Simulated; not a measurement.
In plane-wave PAW PBE, Bi$_{2}$Se$_{3}$ in the trigonal phase (R-3m; Bi on 6c, Se on 3a, Se on 6c) relaxes to a = 4.190 Å, c = 31.352 Å. Bi has 6 nearest neighbours from 2.88 Å (octahedral); Se on 3a has 6 nearest neighbours from 3.11 Å (octahedral); Se on 6c has 3 nearest neighbours from 2.88 Å (trigonal pyramidal). Against the elements it lies at -0.39 eV/atom, with no fitted shifts.

It is gapped at this level: 0.69 eV (smallest direct gap 0.72 eV). The electron mass is 0.10, 0.10, 0.88 mₑ (principal values). The hole mass is 0.31, 0.85, 2.1 mₑ (principal values).

Measured, for comparison: gap (eV) 0.30 [temperature not stated; as given in Sudong Park, Byungki Ryu, Journal of the Korean Physical Society (2016), arXiv:1610.06451] against 0.69 (no spin–orbit coupling); a (Å) 4.143 [temperature not stated; as given in Xin Luo, Michael B. Sullivan, Su Ying Quek, Physical Review B (2012), arXiv:1308.1523] against 4.190; c (Å) 28.636 [temperature not stated; as given in Xin Luo, Michael B. Sullivan, Su Ying Quek, Physical Review B (2012), arXiv:1308.1523] against 31.352. The calculation is for a static lattice.

Symmetry was held in the PBE relaxation. The volume moved by 16 % from the start of the relaxation. A crystal of weakly bound layers computed without a dispersion correction: the cell and the soft elastic constants depend strongly on that. The references are the lowest solids computed at this level, not always the standard phases. Spin–orbit coupling is left out wherever it is not named.

Potentials: the later of the program's two PAW sets.
